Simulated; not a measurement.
Results of HSE06-D3(BJ) (PAW) for zinc-blende HgTe.

Numerical settings: plane-wave cutoff 460 eV, 8×8×8 k mesh, Fermi–Dirac smearing 0.01 eV, scalar-relativistic PAW data made under PBE.

Computed at the level's own relaxed cell.

Problem. What does this level give for the equilibrium lattice constant a, bulk modulus B0, equilibrium volume per atom, pressure derivative B′ of the bulk modulus and band gap?

Solution. 
equilibrium lattice constant a: 6.445 Å
bulk modulus B0: 48.1 GPa
equilibrium volume per atom: 33.47 Å³/atom
pressure derivative B′ of the bulk modulus: 5.1
band gap: 0.02 eV (under three smearing widths, so not firm)

Measured, for comparison: lattice constant a 6.46 Å, equilibrium volume per atom 33.70 Å³/atom (room temperature, no zero-point or thermal correction; as tabulated in Cava et al. (2013), arXiv:1302.1059); bulk modulus 42.3 GPa (temperature not stated, no zero-point or thermal correction; as tabulated in Toher et al. (2017), arXiv:1611.05714). Computed (rounded) less measured: lattice constant a -0.2 %, bulk modulus +14 %, equilibrium volume per atom -0.7 %. A static lattice is as a rule a little smaller and stiffer than an uncorrected measurement, which narrows the difference in the equilibrium volume per atom and would widen misses of the other sign.

Spin–orbit coupling is not included; it can close the smallest gap of 0.02 eV.

The program is a first-principles code.
